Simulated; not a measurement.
**CrCl2: removing and adding an electron**

Aim: the energy of removing and adding an electron for CrCl2, by energy differences, and how well orbital energies stand in for it.

Method: as each input shows; program: unnamed code, Gaussian basis.

Plan: charge +1 quartet, at the geometry of the quintet (PBE0-D4/def2-TZVP, PBE-D4/def2-TZVP, r2SCAN-D4/def2-TZVP, LC-ωPBE/def2-TZVP, r2SCANh-D4/def2-TZVP, revPBE-D4/def2-TZVP, B3LYP-D4/def2-TZVP, CAM-B3LYP-D4/def2-TZVP, LC-ωPBE(0.10)/def2-TZVP, LC-ωPBE(0.15)/def2-TZVP, LC-ωPBE(0.20)/def2-TZVP, LC-ωPBE(0.30)/def2-TZVP, CCSD(T)/def2-TZVPP); charge +1 quartet, relaxed (PBE0-D4/def2-TZVP, PBE-D4/def2-TZVP); charge -1 sextet, at the geometry of the quintet (PBE0-D4/def2-TZVPD, PBE-D4/def2-TZVPD, r2SCAN-D4/def2-TZVPD, LC-ωPBE(0.10)/def2-TZVP, LC-ωPBE(0.15)/def2-TZVP, LC-ωPBE(0.20)/def2-TZVP, LC-ωPBE(0.30)/def2-TZVP, CCSD(T)/def2-TZVPD); charge -1 sextet, relaxed (PBE0-D4/def2-TZVPD, PBE-D4/def2-TZVPD); the starting quintet's energies come from earlier runs.

4 further runs of the same task are left out: 1 for a known fault of the program, 3 that didn't finish.

## Step 1: The geometry

The quintet was relaxed beforehand with PBE-D4/def2-TZVP.

3 atoms, charge 0, spin multiplicity 5.

Atoms are counted from 1 here; the program's logs count them from 0.

Bond lengths: Cr1–Cl2 2.173 Å, Cr1–Cl3 2.173 Å. Angles: Cl2–Cr1–Cl3 180.0°.

Coordinates:

```
Cr    0.0001    0.0000    0.0000
Cl   -0.0159   -0.0200    2.1733
Cl    0.0159    0.0200   -2.1733
```

Formally the metal is d4. No spin-orbit coupling is included.

## Step 2: Charge +1 quartet at the fixed geometry, PBE0-D4/def2-TZVP

in.yaml

```yaml
crystal:
  periodic: [false, false, false]
  atoms:
    - {symbol: Cr, position_ang: [0.000081, 0.000046, -0.000002]}
    - {symbol: Cl, position_ang: [-0.015944, -0.020047, 2.173319]}
    - {symbol: Cl, position_ang: [0.015862, 0.020001, -2.173327]}
basis:
  gaussian: {orbitals: def2-TZVP}
total_charge: 1
magnetization: {spin_polarized: true, initial_magnetization: 3}
hamiltonian: {xc: pbe0, dispersion: d4}
output: {orbitals: {seedname: orbitals}}
```

Run with:

```sh
> dft run in.yaml --threads 2 --pin off --events-out ev --progress --plain --max-ram 4352MiB
```

The program printed, cut to the lines that bear on the results:

```text
Functional definition: PBE0
  name "PBE0"
  cite "Adamo & Barone, J. Chem. Phys. 110, 6158 (1999) doi:10.1063/1.478522"
  cite "Perdew, Burke & Ernzerhof, Phys. Rev. Lett. 77, 3865 (1996) doi:10.1103/PhysRevLett.77.3865"
  parent pbe
[...]
843 factors; integrals over basis functions are off by at most 8.6e-4 eV
[...]
mean field -53446.57247276 eV, -1964.1253109858 hartree, gradient 6.7e-6 eV, S^2 4.129424; 4 other end points of the search recorded, 0 dependent functions left out
reference -53446.57250780 eV, -1964.1253122738 hartree; 30, 27 occupied and 89, 92 virtual orbitals, 843 factors
Total energy: -53446.63520843 eV, -1964.1276164792 hartree
```

Run time: 12 s. Hardware: 2 threads of Intel Xeon 6975P-C, shared host.

HOMO -15.17 eV, LUMO -12.02 eV (over both spins); ⟨S²⟩ 4.129 (pure: 3.75); the next solution that the search met lies 0.042 eV higher. Doubts: spin contamination.

## Step 3: Charge +1 quartet at the fixed geometry, PBE-D4/def2-TZVP

start.molden holds the orbitals of an earlier run on this state, given as this run's starting guess.

Changes to in.yaml since step 2:

```diff
@@ -7,6 +7,7 @@
 basis:
-  gaussian: {orbitals: def2-TZVP}
+  gaussian: {orbitals: def2-TZVP, initial_orbitals: start.molden}
 total_charge: 1
 magnetization: {spin_polarized: true, initial_magnetization: 3}
-hamiltonian: {xc: pbe0, dispersion: d4}
+hamiltonian: {xc: pbe, dispersion: d4}
+scf: {omitted_lower_state_checks: [starts]}
 output: {orbitals: {seedname: orbitals}}
```

Launched as before.

The program printed, cut to the lines that bear on the results:

```text
Functional definition: PBE
  name "PBE"
  cite "Perdew, Burke & Ernzerhof, Phys. Rev. Lett. 77, 3865 (1996) doi:10.1103/PhysRevLett.77.3865"
  parent pbe
[...]
941 factors; their error is unknown
[...]
mean field -53444.80330012 eV, -1964.0602950908 hartree, gradient 2.4e-6 eV, S^2 4.018211; 0 other end points of the search recorded, 0 dependent functions left out
reference -53444.80334302 eV, -1964.0602966673 hartree; 30, 27 occupied and 89, 92 virtual orbitals, 941 factors
Total energy: -53444.87673855 eV, -1964.0629939033 hartree
Checks for a lower state left out: starts
```

Run time: 1.6 s. Hardware: 2 threads of Intel Xeon 6975P-C, shared host.

Report: HOMO -13.08 eV, LUMO -12.60 eV (over both spins); ⟨S²⟩ 4.018 (pure: 3.75). Doubts: spin contamination.

## Step 4: Charge +1 quartet at the fixed geometry, r2SCAN-D4/def2-TZVP

Changes to in.yaml since step 3:

```diff
@@ -10,3 +10,3 @@
 magnetization: {spin_polarized: true, initial_magnetization: 3}
-hamiltonian: {xc: pbe, dispersion: d4}
+hamiltonian: {xc: r2scan, dispersion: d4}
 scf: {omitted_lower_state_checks: [starts]}
```

Same command.

The program printed, cut to the lines that bear on the results:

```text
Functional definition: r2SCAN
  name "r2SCAN"
  cite "Furness, Kaplan, Ning, Perdew & Sun, J. Phys. Chem. Lett. 11, 8208 (2020) doi:10.1021/acs.jpclett.0c02405"
  cite "Furness, Kaplan, Ning, Perdew & Sun, J. Phys. Chem. Lett. 11, 9248 (2020) doi:10.1021/acs.jpclett.0c03077"
  parent r2scan
[...]
941 factors; their error is unknown
[...]
mean field -53458.81449411 eV, -1964.5751969726 hartree, gradient 9.6e-6 eV, S^2 4.127541; 0 other end points of the search recorded, 0 dependent functions left out
reference -53458.81450820 eV, -1964.5751974903 hartree; 30, 27 occupied and 89, 92 virtual orbitals, 941 factors
Total energy: -53458.83017057 eV, -1964.5757730718 hartree
Checks for a lower state left out: starts
```

Run time: 4.1 s. Hardware: 2 threads of Intel Xeon 6975P-C, shared host.

Report: HOMO -13.68 eV, LUMO -12.75 eV (over both spins); ⟨S²⟩ 4.128 (pure: 3.75). Doubts: spin contamination.

## Step 5: Charge +1 quartet at the fixed geometry, LC-ωPBE/def2-TZVP

Changes to in.yaml since step 4:

```diff
@@ -10,3 +10,3 @@
 magnetization: {spin_polarized: true, initial_magnetization: 3}
-hamiltonian: {xc: r2scan, dispersion: d4}
+hamiltonian: {xc: {name: LC-wPBE}}
 scf: {omitted_lower_state_checks: [starts]}
```

The command is unchanged.

The program printed, cut to the lines that bear on the results:

```text
Functional definition: LC-wPBE
  name "LC-wPBE"
  cite "Vydrov & Scuseria, J. Chem. Phys. 125, 234109 (2006) doi:10.1063/1.2409292"
  cite "Heyd & Scuseria, J. Chem. Phys. 120, 7274 (2004) doi:10.1063/1.1668634"
  cite "Ernzerhof & Perdew, J. Chem. Phys. 109, 3313 (1998) doi:10.1063/1.476928"
  cite "Perdew, Burke & Ernzerhof, Phys. Rev. Lett. 77, 3865 (1996) doi:10.1103/PhysRevLett.77.3865"
  parent pbe
[...]
941 factors; their error is unknown
228 factors; integrals over basis functions are off by at most 8.3e-5 eV
[...]
mean field -53447.95219738 eV, -1964.1760149306 hartree, gradient 8.3e-6 eV, S^2 4.113939; 1 other end points of the search recorded, 0 dependent functions left out
reference -53447.95219739 eV, -1964.1760149310 hartree; 30, 27 occupied and 89, 92 virtual orbitals, 941 factors
Total energy: -53447.95219739 eV, -1964.1760149310 hartree
Checks for a lower state left out: starts
```

Wall time 20 s (2 threads of Intel Xeon 6975P-C, shared host).

Report: HOMO -17.61 eV, LUMO -10.20 eV (over both spins); ⟨S²⟩ 4.114 (pure: 3.75). Doubts: spin contamination.

## Step 6: Charge +1 quartet at the fixed geometry, r2SCANh-D4/def2-TZVP

Changes to in.yaml since step 5:

```diff
@@ -10,3 +10,3 @@
 magnetization: {spin_polarized: true, initial_magnetization: 3}
-hamiltonian: {xc: {name: LC-wPBE}}
+hamiltonian: {xc: {name: r2SCANh}, dispersion: d4}
 scf: {omitted_lower_state_checks: [starts]}
```

The command is unchanged.

The program printed, cut to the lines that bear on the results:

```text
Functional definition: r2SCANh
  name "r2SCANh"
  cite "Bursch, Neugebauer, Ehlert & Grimme, J. Chem. Phys. 156, 134105 (2022) doi:10.1063/5.0086040"
  cite "Furness, Kaplan, Ning, Perdew & Sun, J. Phys. Chem. Lett. 11, 8208 (2020) doi:10.1021/acs.jpclett.0c02405"
  cite "Furness, Kaplan, Ning, Perdew & Sun, J. Phys. Chem. Lett. 11, 9248 (2020) doi:10.1021/acs.jpclett.0c03077"
  parent r2scan
[...]
953 factors; their error is unknown
[...]
mean field -53458.15028898 eV, -1964.5507878842 hartree, gradient 8.1e-6 eV, S^2 4.158378; 0 other end points of the search recorded, 0 dependent functions left out
reference -53458.15030257 eV, -1964.5507883838 hartree; 30, 27 occupied and 89, 92 virtual orbitals, 953 factors
Total energy: -53458.16795171 eV, -1964.5514369778 hartree
Checks for a lower state left out: starts
```

It took 9.5 s on 2 threads of Intel Xeon 6975P-C, shared host.

From the report: HOMO -14.43 eV, LUMO -12.50 eV (over both spins); ⟨S²⟩ 4.158 (pure: 3.75). Doubts: spin contamination.

## Step 7: Charge +1 quartet at the fixed geometry, revPBE-D4/def2-TZVP

Changes to in.yaml since step 6:

```diff
@@ -10,3 +10,3 @@
 magnetization: {spin_polarized: true, initial_magnetization: 3}
-hamiltonian: {xc: {name: r2SCANh}, dispersion: d4}
+hamiltonian: {xc: {name: revPBE}, dispersion: d4}
 scf: {omitted_lower_state_checks: [starts]}
```

Launched as before.

The program printed, cut to the lines that bear on the results:

```text
Functional definition: revPBE
  name "revPBE"
  cite "Zhang & Yang, Phys. Rev. Lett. 80, 890 (1998) doi:10.1103/PhysRevLett.80.890"
  cite "Perdew, Burke & Ernzerhof, Phys. Rev. Lett. 77, 3865 (1996) doi:10.1103/PhysRevLett.77.3865"
[...]
941 factors; their error is unknown
[...]
mean field -53454.05358546 eV, -1964.4002368069 hartree, gradient 2.7e-6 eV, S^2 4.030004; 0 other end points of the search recorded, 0 dependent functions left out
reference -53454.05363868 eV, -1964.4002387627 hartree; 30, 27 occupied and 89, 92 virtual orbitals, 941 factors
Total energy: -53454.22043905 eV, -1964.4063685631 hartree
Checks for a lower state left out: starts
```

It took 1.6 s on 2 threads of Intel Xeon 6975P-C, shared host.

Report: HOMO -13.03 eV, LUMO -12.54 eV (over both spins); ⟨S²⟩ 4.030 (pure: 3.75). Doubts: spin contamination.

## Step 8: Charge +1 quartet at the fixed geometry, B3LYP-D4/def2-TZVP

Changes to in.yaml since step 7:

```diff
@@ -10,3 +10,3 @@
 magnetization: {spin_polarized: true, initial_magnetization: 3}
-hamiltonian: {xc: {name: revPBE}, dispersion: d4}
+hamiltonian: {xc: {name: B3LYP}, dispersion: d4}
 scf: {omitted_lower_state_checks: [starts]}
```

Launched as before.

The program printed, cut to the lines that bear on the results:

```text
Functional definition: B3LYP
  name "B3LYP"
  cite "Stephens, Devlin, Chabalowski & Frisch, J. Phys. Chem. 98, 11623 (1994) doi:10.1021/j100096a001"
  cite "Becke, Phys. Rev. A 38, 3098 (1988) doi:10.1103/PhysRevA.38.3098"
  cite "Lee, Yang & Parr, Phys. Rev. B 37, 785 (1988) doi:10.1103/PhysRevB.37.785"
  cite "Vosko, Wilk & Nusair, Can. J. Phys. 58, 1200 (1980) doi:10.1139/p80-159"
[...]
843 factors; integrals over basis functions are off by at most 8.6e-4 eV
[...]
mean field -53462.08638604 eV, -1964.6954367832 hartree, gradient 2.9e-6 eV, S^2 4.062237; 0 other end points of the search recorded, 0 dependent functions left out
reference -53462.08664079 eV, -1964.6954461452 hartree; 30, 27 occupied and 89, 92 virtual orbitals, 843 factors
Total energy: -53462.20848021 eV, -1964.6999236614 hartree
Checks for a lower state left out: starts
```

It took 3.8 s on 2 threads of Intel Xeon 6975P-C, shared host.

Report: HOMO -14.81 eV, LUMO -12.13 eV (over both spins); ⟨S²⟩ 4.062 (pure: 3.75). Doubts: spin contamination.

## Step 9: Charge +1 quartet at the fixed geometry, CAM-B3LYP-D4/def2-TZVP

Changes to in.yaml since step 8:

```diff
@@ -10,3 +10,3 @@
 magnetization: {spin_polarized: true, initial_magnetization: 3}
-hamiltonian: {xc: {name: B3LYP}, dispersion: d4}
+hamiltonian: {xc: {name: CAM-B3LYP}, dispersion: d4}
 scf: {omitted_lower_state_checks: [starts]}
```

Launched as before.

The program printed, cut to the lines that bear on the results:

```text
Functional definition: CAM-B3LYP
  name "CAM-B3LYP"
  cite "Yanai, Tew & Handy, Chem. Phys. Lett. 393, 51 (2004) doi:10.1016/j.cplett.2004.06.011"
  cite "Iikura, Tsuneda, Yanai & Hirao, J. Chem. Phys. 115, 3540 (2001) doi:10.1063/1.1383587"
  cite "Becke, Phys. Rev. A 38, 3098 (1988) doi:10.1103/PhysRevA.38.3098"
  cite "Lee, Yang & Parr, Phys. Rev. B 37, 785 (1988) doi:10.1103/PhysRevB.37.785"
[...]
843 factors; integrals over basis functions are off by at most 8.6e-4 eV
189 factors; integrals over basis functions are off by at most 5.8e-5 eV
[...]
mean field -53462.34601119 eV, -1964.7049778315 hartree, gradient 8.5e-6 eV, S^2 4.052092; 0 other end points of the search recorded, 0 dependent functions left out
reference -53462.34613667 eV, -1964.7049824429 hartree; 30, 27 occupied and 89, 92 virtual orbitals, 843 factors
Total energy: -53462.41236270 eV, -1964.7074162045 hartree
Checks for a lower state left out: starts
```

Wall time 7 s (2 threads of Intel Xeon 6975P-C, shared host).

From the report: HOMO -16.38 eV, LUMO -11.04 eV (over both spins); ⟨S²⟩ 4.052 (pure: 3.75). Doubts: spin contamination.

## Step 10: Charge +1 quartet at the fixed geometry, LC-ωPBE(0.10)/def2-TZVP

Changes to in.yaml since step 9:

```diff
@@ -10,3 +10,3 @@
 magnetization: {spin_polarized: true, initial_magnetization: 3}
-hamiltonian: {xc: {name: CAM-B3LYP}, dispersion: d4}
+hamiltonian: {xc: {name: LC-wPBE, parameters: {omega: 0.1/bohr}}}
 scf: {omitted_lower_state_checks: [starts]}
```

The command is unchanged.

The program printed, cut to the lines that bear on the results:

```text
Functional definition: LC-wPBE
  name "LC-wPBE"
  cite "Vydrov & Scuseria, J. Chem. Phys. 125, 234109 (2006) doi:10.1063/1.2409292"
  cite "Heyd & Scuseria, J. Chem. Phys. 120, 7274 (2004) doi:10.1063/1.1668634"
  cite "Ernzerhof & Perdew, J. Chem. Phys. 109, 3313 (1998) doi:10.1063/1.476928"
  cite "Perdew, Burke & Ernzerhof, Phys. Rev. Lett. 77, 3865 (1996) doi:10.1103/PhysRevLett.77.3865"
  parent pbe
[...]
  with omega = 0.1/bohr from the input
[...]
941 factors; their error is unknown
57 factors; integrals over basis functions are off by at most 1.8e-6 eV
[...]
mean field -53447.12360331 eV, -1964.1455646602 hartree, gradient 8.5e-6 eV, S^2 3.999809; 0 other end points of the search recorded, 0 dependent functions left out
reference -53447.12360344 eV, -1964.1455646648 hartree; 30, 27 occupied and 89, 92 virtual orbitals, 941 factors
Total energy: -53447.12360344 eV, -1964.1455646648 hartree
Checks for a lower state left out: starts
```

It took 6 s on 2 threads of Intel Xeon 6975P-C, shared host.

From the report: HOMO -14.65 eV, LUMO -11.26 eV (over both spins); ⟨S²⟩ 4.000 (pure: 3.75). Doubts: spin contamination.

## Step 11: Charge +1 quartet at the fixed geometry, LC-ωPBE(0.15)/def2-TZVP

Changes to in.yaml since step 10:

```diff
@@ -10,3 +10,3 @@
 magnetization: {spin_polarized: true, initial_magnetization: 3}
-hamiltonian: {xc: {name: LC-wPBE, parameters: {omega: 0.1/bohr}}}
+hamiltonian: {xc: {name: LC-wPBE, parameters: {omega: 0.15/bohr}}}
 scf: {omitted_lower_state_checks: [starts]}
```

The command is unchanged.

The program printed, cut to the lines that bear on the results:

```text
Functional definition: LC-wPBE
  name "LC-wPBE"
  cite "Vydrov & Scuseria, J. Chem. Phys. 125, 234109 (2006) doi:10.1063/1.2409292"
  cite "Heyd & Scuseria, J. Chem. Phys. 120, 7274 (2004) doi:10.1063/1.1668634"
  cite "Ernzerhof & Perdew, J. Chem. Phys. 109, 3313 (1998) doi:10.1063/1.476928"
  cite "Perdew, Burke & Ernzerhof, Phys. Rev. Lett. 77, 3865 (1996) doi:10.1103/PhysRevLett.77.3865"
  parent pbe
[...]
  with omega = 0.15/bohr from the input
[...]
941 factors; their error is unknown
85 factors; integrals over basis functions are off by at most 7.1e-5 eV
[...]
mean field -53447.26329213 eV, -1964.1506981294 hartree, gradient 3.1e-6 eV, S^2 3.997086; 0 other end points of the search recorded, 0 dependent functions left out
reference -53447.26329220 eV, -1964.1506981320 hartree; 30, 27 occupied and 89, 92 virtual orbitals, 941 factors
Total energy: -53447.26329220 eV, -1964.1506981320 hartree
Checks for a lower state left out: starts
```

It took 4.4 s on 2 threads of Intel Xeon 6975P-C, shared host.

From the report: HOMO -15.40 eV, LUMO -10.84 eV (over both spins); ⟨S²⟩ 3.997 (pure: 3.75). Doubts: spin contamination.

(Continued in part 2 of 3.)
